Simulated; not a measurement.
# Computed properties of Ir

Ir:
```cif
data_Ir
_chemical_formula_sum 'Ir1'
_space_group_name_H-M_alt 'P 1'
_space_group_IT_number 1
_cell_length_a 2.70840
_cell_length_b 2.70840
_cell_length_c 2.70840
_cell_angle_alpha 60.000
_cell_angle_beta 60.000
_cell_angle_gamma 60.000
loop_
_space_group_symop_operation_xyz
  'x, y, z'
loop_
_atom_site_label
_atom_site_type_symbol
_atom_site_fract_x
_atom_site_fract_y
_atom_site_fract_z
_atom_site_occupancy
Ir1 Ir 0.00000 0.00000 0.00000 1
```

Space group Fm-3m (No. 225), fcc (Cu type); conventional cell a = b = c = 3.8303 Å, α = β = γ = 90.00°.

Method: plane-wave PAW PBEsol. The cell and atoms are relaxed at this level. Other levels are named where they apply.

### Cell and energy

| Quantity | Result |
|---|---|
| Volume per atom | 14.05 Å³ |
| Density | 22.72 g/cm³ |

### Electronic structure

| Quantity | Value |
|---|---|
| Electronic character | metallic (no gap) |
| Density of states at the Fermi level | 0.88 states/eV per atom (mean over ±0.08 eV) |

### Mechanics

| Quantity | Result |
|---|---|
| Bulk modulus (Birch–Murnaghan fit) | 386 GPa |
| Pressure derivative B′ | 5.0 |
| Elastic constants (relaxed ions, GPa) | C11 = 646, C12 = 257, C44 = 284 |
| Mechanical stability | stable (all eigenvalues of C positive) |
| Hill bulk and shear moduli | 387 and 244 GPa |
| Young's modulus | 605 GPa |
| Poisson's ratio | 0.24 |
| Debye temperature from the elastic constants | 448 K |

Measured values beside these (the calculation is for a static lattice, so differences also hold thermal and zero-point effects unless the basis says static lattice):

| quantity | measured | PBEsol | basis and source |
|---|---|---|---|
| a (Å) | 3.831 | 3.830 | static lattice; 0 K; static lattice: zero-point anharmonic expansion removed; as given in Daniel Mejia-Rodriguez, S. B. Trickey, Physical review. B. (2018), arXiv:1807.09216 |
| B₀ (GPa) | 365 | 386 | static lattice; 0 K; corrected for temperature and zero-point phonon effects; as given in H. Levämäki, M. P. J. Punkkinen, K. Kokko et al., Physical Review B (2014), arXiv:1402.3671 |
| C11 (GPa) | 590 | 646 | temperature not stated; as given in Michael J. Mehl, Dimitrios A. Papaconstantopoulos, Physical review. B, Condensed matter (1996), arXiv:mtrl-th/9602003 |
| C12 (GPa) | 249 | 257 | temperature not stated; as given in Michael J. Mehl, Dimitrios A. Papaconstantopoulos, Physical review. B, Condensed matter (1996), arXiv:mtrl-th/9602003 |
| C44 (GPa) | 262 | 284 | temperature not stated; as given in Michael J. Mehl, Dimitrios A. Papaconstantopoulos, Physical review. B, Condensed matter (1996), arXiv:mtrl-th/9602003 |

Symmetry was held in the PBEsol relaxation. The run is not spin-polarised. As this level gives no gap, shear constants depend on the k-mesh and smearing (Fermi–Dirac, 0.1 eV here). Scalar-relativistic: spin–orbit coupling is off unless named, which matters more the heavier the elements.

Potentials: the later of the program's two PAW sets.
